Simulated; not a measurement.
# SiN₂H (quartet): one geometry, many settings, part 2 of 2

Gaussian basis; the settings change from run to run.

**8. CCSD on UHF/cc-pVDZ**

Input file in.yaml:

```yaml
crystal:
  periodic: [false, false, false]
  atoms:
    - {symbol: N, position_ang: [0.000005, -0.302572, 0.908543]}
    - {symbol: N, position_ang: [-0.000014, -0.160541, -0.334175]}
    - {symbol: Si, position_ang: [0.000002, -0.160128, -1.936811]}
    - {symbol: H, position_ang: [0.000007, 0.623240, 1.362442]}
basis:
  gaussian: {orbitals: cc-pVDZ, fitting: {mean_field: def2-universal-jkfit}}
magnetization: {spin_polarized: true, initial_magnetization: 3}
correlation: {method: ccsd, electrons: valence}
output: {forces: true}
```

The run is started by

```console
> dft run in.yaml --threads 1 --pin off --events-out ev --progress --plain --max-ram 2393MiB
```

What it wrote:

```text
Functional definition: HF
  name "HF"
  cite "Fock, Z. Phys. 61, 126 (1930) doi:10.1007/BF01340294"
  parent pbe
  exchange = exact_x
  correlation = 0
300 factors; integrals over basis functions are off by at most 2.0e-1 eV
mean field evaluation 1: about -10835.7617 eV, gradient 1.3e1 eV
mean field evaluation 2: about -10836.7747 eV, gradient 5.2e0 eV
mean field evaluation 4: about -10837.0451 eV, gradient 1.3e0 eV
mean field evaluation 8: about -10837.1473 eV, gradient 1.3e-1 eV
mean field evaluation 16: about -10837.1150 eV, gradient 6.9e-1 eV
mean field evaluation 32: about -10837.1466 eV, gradient 1.5e-1 eV
mean field evaluation 64: about -10833.8330 eV, gradient 9.3e0 eV
mean field evaluation 96: about -10834.4930 eV, gradient 6.6e-1 eV
mean field evaluation 128: about -10834.2393 eV, gradient 1.2e-3 eV
mean field -10837.14797880 eV, -398.2578425381 hartree, gradient 2.5e-6 eV, S^2 3.804089; 9 other end points of the search recorded, 0 dependent functions left out
determinant -10837.14797880 eV, -398.2578425381 hartree, with singles and doubles -10847.52978291 eV, -398.6393668023 hartree
determinant -10836.70652139 eV, -398.2416192775 hartree, with singles and doubles -10847.05434522 eV, -398.6218947894 hartree
determinant -10834.80022370 eV, -398.1715641297 hartree, with singles and doubles -10845.35628065 eV, -398.5594920674 hartree
determinant -10834.23928223 eV, -398.1509499107 hartree, with singles and doubles -10843.72863695 eV, -398.4996772646 hartree
determinant -10837.14797880 eV, -398.2578425381 hartree, with singles and doubles -10847.53445523 eV, -398.6395385066 hartree
determinant -10836.70652139 eV, -398.2416192775 hartree, with singles and doubles -10847.05863365 eV, -398.6220523863 hartree
7 core orbitals not correlated: weight in the atoms' cores, before any rotation towards them, 1.000 or more for the frozen orbitals, at most 0.000 for the correlated occupied ones
reference -10837.14797880 eV, -398.2578425381 hartree; 9, 6 occupied and 35, 38 virtual orbitals, 300 factors
second order -9.34070881 eV of doubles, -0.00000000 eV of singles
cycle   1  -10.38647469 eV  change    1.7e-6 eV  update   2.1e-6
cycle   2  -10.38647257 eV  change    2.1e-6 eV  update   1.3e-6
cycle   3  -10.38647207 eV  change    5.0e-7 eV  update   6.6e-7
cycle   4  -10.38647195 eV  change    1.3e-7 eV  update   2.7e-7
cycle   5  -10.38647177 eV  change    1.8e-7 eV  update   1.3e-7
the calculation of the forces begins
Total energy: -10847.53445057 eV, -398.6395383354 hartree
Atom 0 at     0.000005    -0.302572     0.908543 Å, force    -0.000034     0.198272    -1.202818 eV/Å
Atom 1 at    -0.000014    -0.160541    -0.334175 Å, force    -0.000021    -0.380147     7.303858 eV/Å
Atom 2 at     0.000002    -0.160128    -1.936811 Å, force     0.000051    -0.079228    -6.928291 eV/Å
Atom 3 at     0.000007     0.623240     1.362442 Å, force     0.000004     0.261103     0.827251 eV/Å
Dipole moment:     0.000001     0.253120     0.477135 e Å
```

Wall time 9 s (1 thread of Arm Neoverse V2, shared host).

From the report: ⟨S²⟩ of the determinant 3.804 (pure quartet: 3.75); correlation -10.3865 eV; T1 0.040; largest double amplitude 0.08.

**9. MP2 on UHF/cc-pVDZ**

Changes to in.yaml since step 8:

```diff
@@ -8,5 +8,5 @@
 basis:
-  gaussian: {orbitals: cc-pVDZ, fitting: {mean_field: def2-universal-jkfit}}
+  gaussian: {orbitals: cc-pVDZ}
 magnetization: {spin_polarized: true, initial_magnetization: 3}
-correlation: {method: ccsd, electrons: valence}
-output: {forces: true}
+correlation: {method: mp2, electrons: all}
+accuracy: high
```

Launched as before.

What it wrote:

```text
Functional definition: HF
  name "HF"
  cite "Fock, Z. Phys. 61, 126 (1930) doi:10.1007/BF01340294"
  parent pbe
  exchange = exact_x
  correlation = 0
1077 factors; integrals over basis functions are off by at most 3.2e-9 eV
mean field evaluation 1: about -10835.6503 eV, gradient 1.2e1 eV
mean field evaluation 2: about -10835.7614 eV, gradient 1.3e1 eV
mean field evaluation 4: about -10836.9614 eV, gradient 3.0e0 eV
mean field evaluation 8: about -10837.1449 eV, gradient 3.2e-1 eV
mean field evaluation 16: about -10837.1501 eV, gradient 1.2e-5 eV
mean field evaluation 32: about -10837.1029 eV, gradient 7.3e-1 eV
mean field evaluation 64: about -10835.6502 eV, gradient 1.2e1 eV
mean field -10837.15008391 eV, -398.2579198995 hartree, gradient 2.6e-8 eV, S^2 3.804096; 6 other end points of the search recorded, 0 dependent functions left out
reference -10837.15008391 eV, -398.2579198995 hartree; 16, 13 occupied and 35, 38 virtual orbitals, 1077 factors
second order -9.65166578 eV of doubles, -0.00000000 eV of singles
Total energy: -10846.80174968 eV, -398.6126120746 hartree
```

Run time: 1.8 s. Hardware: 1 thread of Arm Neoverse V2, shared host.

From the report: ⟨S²⟩ of the determinant 3.804 (pure quartet: 3.75).

**10. CASCI(3,4)/6-31G**

Changes to in.yaml since step 9:

```diff
@@ -8,5 +8,5 @@
 basis:
-  gaussian: {orbitals: cc-pVDZ}
-magnetization: {spin_polarized: true, initial_magnetization: 3}
-correlation: {method: mp2, electrons: all}
+  gaussian: {orbitals: 6-31G}
+magnetization: {spin_polarized: false, initial_magnetization: 3}
+correlation: {active_space: {window: {electrons: 3, orbitals: 4}, fixed_orbitals: true, states: [{multiplicity: 4, weights: [1, 1, 0.5]}], root: 0}}
 accuracy: high
```

The command is unchanged.

What it wrote:

```text
Functional definition: HF
  name "HF"
  cite "Fock, Z. Phys. 61, 126 (1930) doi:10.1007/BF01340294"
  parent pbe
  exchange = exact_x
  correlation = 0
762 factors; integrals over basis functions are off by at most 3.8e-9 eV
mean field evaluation 1: about -10833.0088 eV, gradient 1.3e1 eV
mean field evaluation 2: about -10833.0203 eV, gradient 1.3e1 eV
mean field evaluation 4: about -10833.8672 eV, gradient 4.8e0 eV
mean field evaluation 8: about -10834.0517 eV, gradient 3.2e-1 eV
mean field evaluation 16: about -10834.0520 eV, gradient 4.2e-8 eV
mean field evaluation 32: about -10834.0510 eV, gradient 2.2e-1 eV
mean field evaluation 64: about -10833.9986 eV, gradient 7.6e-1 eV
mean field -10834.05201318 eV, -398.1440679003 hartree, gradient 4.2e-8 eV, S^2 3.750000; 8 other end points of the search recorded, 0 dependent functions left out
reference -10834.05201318 eV, -398.1440679003 hartree; 16, 13 occupied and 17, 20 virtual orbitals, 762 factors
state -10834.05201318 eV, -398.1440679003 hartree
state -10833.19243020 eV, -398.1124788081 hartree
state -10826.55778782 eV, -397.8686601981 hartree
Total energy: -10834.05201318 eV, -398.1440679003 hartree
```

It took 0.87 s on 1 thread of Arm Neoverse V2, shared host.

From the report: 4 determinants; active occupations (of the averaged states) 1.00, 0.80, 0.60, 0.60. With so small a space the active step adds no correlation: the energy is the mean field's.

**11. All runs side by side**

Where basis and cores are those of an earlier UCCSDT(Q)/cc-pVDZ run (-10847.9782 eV), and the records show the same count of frozen orbitals and kind of state, the miss against it is given; a blank cell means that this couldn't be shown. † marks a result that the program doubts.

```csv
level,correlated,functions,energy (eV),from UCCSDT(Q) (meV),time
"NEVPT2(9,6)/STO-3G (mean of several states) †",outside noble gas,20,-10708.0460,,0.63 s
MP2 on ROHF/cc-pVDZ,valence,51,-10846.5760,1402.1,3 s
CCSD on ROHF/cc-pVDZ,outside noble gas,51,-10847.5196,458.6,9 s
CCSD(T)/6-31G* (on PBE0 orbitals),valence,51,-10846.9438,,3.8 s
CCSD(T) on ROHF/def2-SVP,valence,51,-10842.7307,,12 s
BCCD(T) on UHF/STO-3G,valence,20,-10710.5128,,0.75 s
CCSD on UHF/cc-pVDZ,valence,51,-10847.5345,443.7,9 s
MP2 on UHF/cc-pVDZ,all,51,-10846.8017,,1.8 s
"CASCI(3,4)/6-31G (lowest root of an average)",,33,-10834.0520,,0.87 s
```

**12. Outcome**

This closing draws on all 2 parts.

| quantity | value |
| --- | --- |
| runs | 9 |
| quickest | NEVPT2(9,6)/STO-3G (mean of several states) †, 0.63 s |
| slowest | CCSD(T) on ROHF/def2-SVP, 12 s |

What this shows: Total energies in different bases, with other cores or another treatment of relativity can't be set against each other. CCSD(T) on ROHF/def2-SVP took 18 times as long as NEVPT2(9,6)/STO-3G (mean of several states) †; the jobs differ in more than the method. Among the correlated runs with a miss given, it spans +444 to +1402 meV.
